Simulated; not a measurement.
In HSE06 (plane waves, PAW), SrO in the rock salt structure (Fm-3m) relaxes to a = 5.154 Å. Sr has 6 nearest neighbours from 2.58 Å (octahedral); O has 6 nearest neighbours from 2.58 Å (octahedral).

It is gapped at this level: 4.79 eV (indirect). The valence maximum lies at Γ and the conduction minimum at X (3 equivalent valleys). Gap from HSE06 with spin–orbit coupling: 4.77 eV (at the special points and the edges found without it).

The bulk modulus is 92.6 GPa. Bader charges are Sr +1.54, O -1.54 e.

Measured, for comparison: a (Å) 5.160 [room temperature; 300 K; as given in Juan A. Santana, Jaron T. Krogel, Paul R. C. Kent et al., The Journal of Chemical Physics (2016), arXiv:1608.06321] against 5.154; B₀ (GPa) 91.0 [room temperature; 300 K; as given in Juan A. Santana, Jaron T. Krogel, Paul R. C. Kent et al., The Journal of Chemical Physics (2016), arXiv:1608.06321] against 92.6. The calculation is for a static lattice.

The HSE06 relaxation kept the symmetry of its start. The hybrid was solved on a coarse mesh, the path and, where they were found, the r²SCAN edge points; its band edges are the extreme levels among these. Scalar-relativistic: spin–orbit coupling is off unless named, which matters more the heavier the elements.

Potentials: the earlier of the program's two PAW sets. The files were generated under PBE; for other functionals the program regenerates the frozen cores, and for LDA and PBEsol the local potential too.
